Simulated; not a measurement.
# Antiferromagnetic bcc Cr, magnetic moment

Reference value: 0.62 μB (measured, temperature not stated, peak site moment of the incommensurate spin density wave that is the measured ground state, so the average moment is smaller; as tabulated in Houchins and Viswanathan (2017), arXiv:1706.00416).

```tsv
level (code)	value (μB)	cell (Å³/atom)	difference (μB)
LDA	0.49	12.01	-0.13
PBE	1.02	11.77	+0.40
PBE-D4	0.70	11.39	+0.08
r²SCAN	2.51	12.98	+1.89
r²SCANh	2.84	12.97	+2.22
```

Once the reference is moved by up to 0.10 μB (a margin picked here for doubts on the reference and the settings, and for temperature and zero-point motion) and values within 0.02 μB count as equal, the nearest can be PBE-D4 (+0.08 μB) or LDA (-0.13 μB). Among them r²SCANh (+2.22 μB) misses by most.

Computed moments are spin moments: for ferromagnetic elements the cell's total per atom, else within a sphere about the site; measured ones can hold an orbital part. Other magnetic orders were not compared. Spin-polarised runs: LDA (opposed moments), PBE (opposed moments), PBE-D4 (opposed moments), r²SCAN (opposed moments), r²SCANh (opposed moments). LDA, PBE, PBE-D4, r²SCAN, r²SCANh: the commensurate order stands in for chromium's spin-density wave, and the size of the moments varies much between levels. r²SCANh: exact exchange on metals is sensitive to the k mesh and can open a false gap, and this run has one of 0.11 eV on its 12×12×12 mesh, though chromium is a metal. Values are at the level's own equilibrium cell; LDA at the measured cell; r²SCANh close to the r²SCAN cell. D4 acts on the moment only through the cell, which it makes smaller than the measured one here, so PBE-D4's nearness is no sign of better magnetism. Cutoffs and k meshes differ between the levels. The program's density-functional and Hartree–Fock values are scalar-relativistic unless marked +SOC, with PAW data made under PBE.

Differences are worked out from the printed values.

The program is a code for electronic structure.
